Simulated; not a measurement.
# CHN (singlet): correlated methods under varied settings at distance N1–C2 = 1.146 Å

Aim: run CHN (singlet) at one geometry under a spread of methods and options, and see what each costs and gives.

Computed with an electronic-structure code, Gaussian basis. Level: the settings change from run to run.

27 further runs of the same task are left out: 1 for a known fault of the program, 23 that didn't finish, 3 set aside as unsound or not needed.

### Step 1. The system

The geometry derives from a PBE0/def2-TZVP stationary point (not a proven minimum). One bond is set to the value named and the two fragments are kept rigid.

3 atoms, charge 0, spin multiplicity 1.

Atoms are counted from 1 here; the program's logs count them from 0.

Bond lengths: N1–C2 1.146 Å, C2–H3 1.069 Å. Angles: N1–C2–H3 180.0°.

### Step 2. BCCD(T) on UHF/STO-3G

in.yaml

```yaml
crystal:
  periodic: [false, false, false]
  atoms:
    - {symbol: N, position_ang: [0.000000, 0.000000, 1.119979]}
    - {symbol: C, position_ang: [0.000000, 0.000000, -0.025627]}
    - {symbol: H, position_ang: [0.000000, 0.000000, -1.094352]}
basis:
  gaussian: {orbitals: STO-3G}
magnetization: {spin_polarized: true, initial_magnetization: 0}
correlation: {method: bccd_t, electrons: valence}
accuracy: high
```

Started as:

```console
$ dft run in.yaml --threads 1 --pin off --events-out ev --progress --plain --max-ram 2393MiB
```

Log, cut to the lines that bear on the results:

```text
Functional definition: HF
  name "HF"
  cite "Fock, Z. Phys. 61, 126 (1930) doi:10.1007/BF01340294"
  parent pbe
[...]
168 factors; integrals over basis functions are off by at most 1.2e-8 eV
[...]
mean field -2494.60484273 eV, -91.6750370665 hartree, gradient 2.6e-8 eV, S^2 0.000000; 3 other end points of the search recorded, 0 dependent functions left out
2 core orbitals not correlated: weight in the atoms' cores, before any rotation towards them, 1.000 or more for the frozen orbitals, at most 0.000 for the correlated occupied ones
reference -2494.60484273 eV, -91.6750370665 hartree; 5, 5 occupied and 4, 4 virtual orbitals, 168 factors
second order -4.10184088 eV of doubles, -0.00000000 eV of singles
cycle   1  -4.10417464 eV  change   -2.3e-3 eV  update   5.2e-2
[...]
cycle  20  -4.35067249 eV  change   -1.0e-9 eV  update  3.8e-10
perturbative correction -0.03603829 eV, -0.0013243827 hartree
Total energy: -2498.99155351 eV, -91.8362457142 hartree
```

It took 0.42 s on 1 thread of Arm Neoverse V1, shared host.

From the report: ⟨S²⟩ of the determinant 0.000 (pure singlet: 0.00); correlation -4.3867 eV; largest double amplitude 0.14.

### Step 3. CCSDT/def2-SVP

in.yaml

```yaml
crystal:
  periodic: [false, false, false]
  atoms:
    - {symbol: N, position_ang: [0.000000, 0.000000, 1.119979]}
    - {symbol: C, position_ang: [0.000000, 0.000000, -0.025627]}
    - {symbol: H, position_ang: [0.000000, 0.000000, -1.094352]}
basis:
  gaussian: {orbitals: def2-SVP}
magnetization: {spin_polarized: false}
hamiltonian: {xc: {name: B3LYP}, pseudopotentials: {relativity: none}}
correlation: {method: ccsdt, electrons: outside_noble_gas}
```

Launched as before.

Log, cut to the lines that bear on the results:

```text
Functional definition: B3LYP
  name "B3LYP"
  cite "Stephens, Devlin, Chabalowski & Frisch, J. Phys. Chem. 98, 11623 (1994) doi:10.1021/j100096a001"
  cite "Becke, Phys. Rev. A 38, 3098 (1988) doi:10.1103/PhysRevA.38.3098"
  cite "Lee, Yang & Parr, Phys. Rev. B 37, 785 (1988) doi:10.1103/PhysRevB.37.785"
  cite "Vosko, Wilk & Nusair, Can. J. Phys. 58, 1200 (1980) doi:10.1139/p80-159"
[...]
579 factors; integrals over basis functions are off by at most 1.3e-7 eV
[...]
mean field -2540.23085439 eV, -93.3517620684 hartree, gradient 1.0e-6 eV, S^2 0.000000; 0 other end points of the search recorded, 0 dependent functions left out
2 core orbitals not correlated: weight in the atoms' cores, before any rotation towards them, 1.000 or more for the frozen orbitals, at most 0.000 for the correlated occupied ones
reference -2524.99883475 eV, -92.7919956713 hartree; 5, 5 occupied and 26, 26 virtual orbitals, 579 factors
second order -8.05877347 eV of doubles, -0.19600242 eV of singles
cycle   1  -7.77970365 eV  change    4.7e-1 eV  update   9.6e-2
[...]
cycle  13  -8.50280979 eV  change   -2.1e-7 eV  update   8.9e-7
Total energy: -2533.50164453 eV, -93.1044681675 hartree
```

It took 1.7 s on 1 thread of Arm Neoverse V1, shared host.

From the report: correlation -8.5028 eV; T1 0.006; largest double amplitude 0.11. The orbitals are Kohn-Sham ones, so correlation energy and T1 don't compare with those on Hartree-Fock orbitals.

### Step 4. CISD/def2-SVP

in.yaml

```yaml
crystal:
  periodic: [false, false, false]
  atoms:
    - {symbol: N, position_ang: [0.000000, 0.000000, 1.119979]}
    - {symbol: C, position_ang: [0.000000, 0.000000, -0.025627]}
    - {symbol: H, position_ang: [0.000000, 0.000000, -1.094352]}
basis:
  gaussian: {orbitals: def2-SVP}
correlation: {active_space: {ras: {orbitals: [5, 0, 26], electrons: 10, max_holes: 2, max_particles: 2}, fixed_orbitals: true}}
```

Launched as before.

Log:

```text
Functional definition: HF
  name "HF"
  cite "Fock, Z. Phys. 61, 126 (1930) doi:10.1007/BF01340294"
  parent pbe
  exchange = exact_x
  correlation = 0
339 factors; integrals over basis functions are off by at most 1.2e-3 eV
mean field evaluation 1: about -2523.4553 eV, gradient 2.6e1 eV
mean field evaluation 2: about -2523.4591 eV, gradient 2.6e1 eV
mean field evaluation 4: about -2525.2147 eV, gradient 2.2e0 eV
mean field evaluation 8: about -2525.2387 eV, gradient 1.1e-4 eV
mean field -2525.23870658 eV, -92.8008107985 hartree, gradient 2.6e-6 eV, S^2 0.000000; 0 other end points of the search recorded, 0 dependent functions left out
reference -2525.23870658 eV, -92.8008107985 hartree; 7, 7 occupied and 26, 26 virtual orbitals, 339 factors
state -2532.64254630 eV, -93.0728968896 hartree
Total energy: -2532.64254630 eV, -93.0728968896 hartree
```

It took 0.78 s on 1 thread of Arm Neoverse V1, shared host.

From the report: 6,483 determinants.

### Step 5. CCSD(T) on UHF/6-31G

in.yaml

```yaml
crystal:
  periodic: [false, false, false]
  atoms:
    - {symbol: N, position_ang: [0.000000, 0.000000, 1.119979]}
    - {symbol: C, position_ang: [0.000000, 0.000000, -0.025627]}
    - {symbol: H, position_ang: [0.000000, 0.000000, -1.094352]}
basis:
  gaussian: {orbitals: 6-31G}
magnetization: {spin_polarized: true, initial_magnetization: 0}
correlation: {method: ccsd_t, electrons: outside_noble_gas, diis_vectors: 2}
output: {forces: true}
```

Launched as before.

Log, cut to the lines that bear on the results:

```text
Functional definition: HF
  name "HF"
  cite "Fock, Z. Phys. 61, 126 (1930) doi:10.1007/BF01340294"
  parent pbe
[...]
291 factors; integrals over basis functions are off by at most 2.2e-4 eV
[...]
a density is far from that of the atoms, so the factors are made again for it
316 factors; integrals over basis functions are off by at most 3.6e-5 eV
[...]
mean field -2525.98148496 eV, -92.8281074006 hartree, gradient 1.7e-6 eV, S^2 0.000000; 3 other end points of the search recorded, 0 dependent functions left out
2 core orbitals not correlated: weight in the atoms' cores, before any rotation towards them, 1.000 or more for the frozen orbitals, at most 0.000 for the correlated occupied ones
reference -2525.98148496 eV, -92.8281074006 hartree; 5, 5 occupied and 13, 13 virtual orbitals, 316 factors
second order -5.71091767 eV of doubles, -0.00000000 eV of singles
cycle   1  -5.43540570 eV  change    2.8e-1 eV  update   7.4e-2
[...]
cycle  16  -5.77098674 eV  change   -2.8e-7 eV  update   1.4e-7
perturbative correction -0.18379812 eV, -0.0067544564 hartree
[...]
Total energy: -2531.93626982 eV, -93.0469417079 hartree
Atom 0 at     0.000000     0.000000     1.119979 Å, force    -0.000000    -0.000000     5.008608 eV/Å
Atom 1 at     0.000000     0.000000    -0.025627 Å, force     0.000000    -0.000000    -4.835193 eV/Å
Atom 2 at     0.000000     0.000000    -1.094352 Å, force    -0.000000     0.000000    -0.173415 eV/Å
Dipole moment:    -0.000000     0.000000    -0.620700 e Å
```

It took 0.72 s on 1 thread of Arm Neoverse V1, shared host.

From the report: ⟨S²⟩ of the determinant 0.000 (pure singlet: 0.00); correlation -5.9548 eV; T1 0.013; largest double amplitude 0.11.

### Step 6. CASCI(8,4)/6-31G

in.yaml

```yaml
crystal:
  periodic: [false, false, false]
  atoms:
    - {symbol: N, position_ang: [0.000000, 0.000000, 1.119979]}
    - {symbol: C, position_ang: [0.000000, 0.000000, -0.025627]}
    - {symbol: H, position_ang: [0.000000, 0.000000, -1.094352]}
basis:
  gaussian: {orbitals: 6-31G}
correlation: {active_space: {window: {electrons: 8, orbitals: 4}, fixed_orbitals: true}}
```

The command is unchanged.

Log:

```text
Functional definition: HF
  name "HF"
  cite "Fock, Z. Phys. 61, 126 (1930) doi:10.1007/BF01340294"
  parent pbe
  exchange = exact_x
  correlation = 0
291 factors; integrals over basis functions are off by at most 2.2e-4 eV
mean field evaluation 1: about -2524.0357 eV, gradient 2.7e1 eV
mean field evaluation 2: about -2524.0477 eV, gradient 2.7e1 eV
mean field evaluation 4: about -2525.9577 eV, gradient 2.0e0 eV
mean field evaluation 8: about -2525.9813 eV, gradient 4.5e-2 eV
a density is far from that of the atoms, so the factors are made again for it
316 factors; integrals over basis functions are off by at most 3.6e-5 eV
mean field evaluation 16: about -2525.9815 eV, gradient 2.3e-6 eV
mean field -2525.98148496 eV, -92.8281074006 hartree, gradient 4.0e-6 eV, S^2 0.000000; 1 other end points of the search recorded, 0 dependent functions left out
reference -2525.98148496 eV, -92.8281074006 hartree; 7, 7 occupied and 13, 13 virtual orbitals, 316 factors
state -2525.98148496 eV, -92.8281074006 hartree
Total energy: -2525.98148496 eV, -92.8281074006 hartree
```

Run time: 0.15 s. Hardware: 1 thread of Arm Neoverse V1, shared host.

From the report: 1 determinant; active occupations 2.00, 2.00, 2.00, 2.00. With so small a space the active step adds no correlation: the energy is the mean field's.

### Step 7. NEVPT4(SD)(2,2)/6-31G

in.yaml: that of step 6 with these lines changed.

```diff
@@ -8,2 +8,2 @@
   gaussian: {orbitals: 6-31G}
-correlation: {active_space: {window: {electrons: 8, orbitals: 4}, fixed_orbitals: true}}
+correlation: {method: fic_nevpt4_sd, electrons: outside_noble_gas, active_space: {window: {electrons: 2, orbitals: 2}}}
```

The command is unchanged.

Log:

```text
Functional definition: HF
  name "HF"
  cite "Fock, Z. Phys. 61, 126 (1930) doi:10.1007/BF01340294"
  parent pbe
  exchange = exact_x
  correlation = 0
291 factors; integrals over basis functions are off by at most 2.2e-4 eV
mean field evaluation 1: about -2524.0357 eV, gradient 2.7e1 eV
mean field evaluation 2: about -2524.0477 eV, gradient 2.7e1 eV
mean field evaluation 4: about -2525.9577 eV, gradient 2.0e0 eV
mean field evaluation 8: about -2525.9813 eV, gradient 4.5e-2 eV
a density is far from that of the atoms, so the factors are made again for it
316 factors; integrals over basis functions are off by at most 3.6e-5 eV
mean field evaluation 16: about -2525.9815 eV, gradient 2.3e-6 eV
mean field -2525.98148496 eV, -92.8281074006 hartree, gradient 4.0e-6 eV, S^2 0.000000; 1 other end points of the search recorded, 0 dependent functions left out
reference -2525.98148496 eV, -92.8281074006 hartree; 7, 7 occupied and 13, 13 virtual orbitals, 316 factors
state -2526.82128266 eV, -92.8589693967 hartree
state -2526.82128266 eV, -92.8589693967 hartree; corrected -2531.79918102 eV, -93.0419037873 hartree
Total energy: -2531.79918102 eV, -93.0419037873 hartree
```

Run time: 0.39 s. Hardware: 1 thread of Arm Neoverse V1, shared host.

From the report: 4 determinants; active occupations 1.93, 0.07.

### Step 8. MP2 on RHF/STO-3G

in.yaml

```yaml
crystal:
  periodic: [false, false, false]
  atoms:
    - {symbol: N, position_ang: [0.000000, 0.000000, 1.119979]}
    - {symbol: C, position_ang: [0.000000, 0.000000, -0.025627]}
    - {symbol: H, position_ang: [0.000000, 0.000000, -1.094352]}
basis:
  gaussian: {orbitals: STO-3G}
magnetization: {spin_polarized: false}
correlation: {method: mp2, electrons: outside_noble_gas}
accuracy: high
output: {forces: true}
```

The command is unchanged.

Log, cut to the lines that bear on the results:

```text
Functional definition: HF
  name "HF"
  cite "Fock, Z. Phys. 61, 126 (1930) doi:10.1007/BF01340294"
  parent pbe
[...]
168 factors; integrals over basis functions are off by at most 1.2e-8 eV
[...]
mean field -2494.60484273 eV, -91.6750370665 hartree, gradient 3.7e-8 eV, S^2 0.000000; 0 other end points of the search recorded, 0 dependent functions left out
2 core orbitals not correlated: weight in the atoms' cores, before any rotation towards them, 1.000 or more for the frozen orbitals, at most 0.000 for the correlated occupied ones
reference -2494.60484273 eV, -91.6750370665 hartree; 5, 5 occupied and 4, 4 virtual orbitals, 168 factors
second order -4.10184088 eV of doubles, -0.00000000 eV of singles
[...]
Total energy: -2498.70668361 eV, -91.8257769384 hartree
Atom 0 at     0.000000     0.000000     1.119979 Å, force    -0.000000    -0.000000     9.593012 eV/Å
Atom 1 at     0.000000     0.000000    -0.025627 Å, force     0.000000    -0.000000    -8.889488 eV/Å
Atom 2 at     0.000000     0.000000    -1.094352 Å, force    -0.000000     0.000000    -0.703524 eV/Å
Dipole moment:     0.000000     0.000000    -0.472508 e Å
```

It took 0.15 s on 1 thread of Arm Neoverse V1, shared host.

### Step 9. BCCD on UHF/6-31G*

in.yaml: that of step 8 with these lines changed.

```diff
@@ -7,5 +7,5 @@
 basis:
-  gaussian: {orbitals: STO-3G}
-magnetization: {spin_polarized: false}
-correlation: {method: mp2, electrons: outside_noble_gas}
+  gaussian: {orbitals: "6-31G*", point_charges: [{charge: 0.50, position_ang: [3.435, -0.736, 0.278]}]}
+magnetization: {spin_polarized: true, initial_magnetization: 0}
+correlation: {method: bccd, electrons: outside_noble_gas}
 accuracy: high
```

Launched as before.

Log, cut to the lines that bear on the results:

```text
Functional definition: HF
  name "HF"
  cite "Fock, Z. Phys. 61, 126 (1930) doi:10.1007/BF01340294"
  parent pbe
[...]
596 factors; integrals over basis functions are off by at most 2.8e-9 eV
[...]
mean field -2527.27505857 eV, -92.8756453539 hartree, gradient 1.5e-8 eV, S^2 0.000000; 2 other end points of the search recorded, 0 dependent functions left out
2 core orbitals not correlated: weight in the atoms' cores, before any rotation towards them, 1.000 or more for the frozen orbitals, at most 0.000 for the correlated occupied ones
reference -2527.27505857 eV, -92.8756453539 hartree; 5, 5 occupied and 25, 25 virtual orbitals, 596 factors
second order -7.67221493 eV of doubles, -0.00000000 eV of singles
cycle   1  -7.55373201 eV  change    1.2e-1 eV  update   7.5e-2
[...]
cycle  23  -7.87849534 eV  change   1.7e-10 eV  update  2.4e-10
[...]
Total energy: -2535.15355391 eV, -93.1651747174 hartree
Atom 0 at     0.000000     0.000000     1.119979 Å, force     0.148090    -0.031730     2.383091 eV/Å
Atom 1 at     0.000000     0.000000    -0.025627 Å, force    -0.012611     0.002702    -2.323038 eV/Å
Atom 2 at     0.000000     0.000000    -1.094352 Å, force    -0.113899     0.024405    -0.142972 eV/Å
Dipole moment:    -0.041902     0.008978    -0.615604 e Å
```

Wall time 3.5 s (1 thread of Arm Neoverse V1, shared host).

From the report: ⟨S²⟩ of the determinant 0.000 (pure singlet: 0.00); correlation -7.8785 eV; largest double amplitude 0.10.

### Step 10. CCSD(T) on RHF/6-31G

in.yaml

```yaml
crystal:
  periodic: [false, false, false]
  atoms:
    - {symbol: N, position_ang: [0.000000, 0.000000, 1.119979]}
    - {symbol: C, position_ang: [0.000000, 0.000000, -0.025627]}
    - {symbol: H, position_ang: [0.000000, 0.000000, -1.094352]}
basis:
  gaussian: {orbitals: 6-31G}
magnetization: {spin_polarized: false}
correlation: {method: ccsd_t, electrons: outside_noble_gas}
scf: {lower_state_search: light}
output: {forces: true}
```

Launched as before.

Log, cut to the lines that bear on the results:

```text
Functional definition: HF
  name "HF"
  cite "Fock, Z. Phys. 61, 126 (1930) doi:10.1007/BF01340294"
  parent pbe
[...]
291 factors; integrals over basis functions are off by at most 2.2e-4 eV
[...]
a density is far from that of the atoms, so the factors are made again for it
316 factors; integrals over basis functions are off by at most 3.6e-5 eV
[...]
mean field -2525.98148496 eV, -92.8281074006 hartree, gradient 4.0e-6 eV, S^2 0.000000; 1 other end points of the search recorded, 0 dependent functions left out
2 core orbitals not correlated: weight in the atoms' cores, before any rotation towards them, 1.000 or more for the frozen orbitals, at most 0.000 for the correlated occupied ones
reference -2525.98148496 eV, -92.8281074006 hartree; 5, 5 occupied and 13, 13 virtual orbitals, 316 factors
second order -5.71091770 eV of doubles, -0.00000000 eV of singles
cycle   1  -5.43540544 eV  change    2.8e-1 eV  update   7.4e-2
[...]
cycle  10  -5.77098609 eV  change   -1.1e-7 eV  update   2.1e-6
perturbative correction -0.18379819 eV, -0.0067544590 hartree
[...]
Total energy: -2531.93626925 eV, -93.0469416868 hartree
Atom 0 at     0.000000     0.000000     1.119979 Å, force    -0.000000     0.000000     5.008609 eV/Å
Atom 1 at     0.000000     0.000000    -0.025627 Å, force     0.000000    -0.000000    -4.835193 eV/Å
Atom 2 at     0.000000     0.000000    -1.094352 Å, force     0.000000    -0.000000    -0.173416 eV/Å
Dipole moment:    -0.000000    -0.000000    -0.620699 e Å
```

Wall time 0.39 s (1 thread of Arm Neoverse V1, shared host).

From the report: correlation -5.9548 eV; T1 0.013; largest double amplitude 0.11.

### Step 11. All runs side by side

Where basis and cores are those of an earlier FCI/6-31G run (-2531.9762 eV), and the state is the same kind, the miss against it is given.

```
                                     level         correlated  functions  energy (eV)  from FCI (meV)    time
                     BCCD(T) on UHF/STO-3G            valence         11   -2498.9916                  0.42 s
        CCSDT/def2-SVP (on B3LYP orbitals)  outside noble gas         33   -2533.5016                   1.7 s
                             CISD/def2-SVP  outside noble gas         33   -2532.6425                  0.78 s
                      CCSD(T) on UHF/6-31G  outside noble gas         20   -2531.9363            39.9  0.72 s
                          CASCI(8,4)/6-31G                            20   -2525.9815          5994.7  0.15 s
                     NEVPT4(SD)(2,2)/6-31G  outside noble gas         20   -2531.7992           177.0  0.39 s
                         MP2 on RHF/STO-3G  outside noble gas         11   -2498.7067                  0.15 s
BCCD on UHF/6-31G* (beside a point charge)  outside noble gas         32   -2535.1536                   3.5 s
                      CCSD(T) on RHF/6-31G  outside noble gas         20   -2531.9363            39.9  0.39 s
```

### Step 12. Results

| quantity | value |
| --- | --- |
| runs | 9 |
| quickest | CASCI(8,4)/6-31G, 0.15 s |
| slowest | BCCD on UHF/6-31G* (beside a point charge), 3.5 s |

**Reading.** Total energies in different bases, with other cores or another treatment of relativity can't be set against each other. BCCD on UHF/6-31G* (beside a point charge) took 23 times as long as CASCI(8,4)/6-31G; the jobs differ in more than the method. Among the correlated runs with a miss given, it spans +40 to +177 meV. Hartree-Fock, CASSCF and CASCI lack dynamic correlation by design.
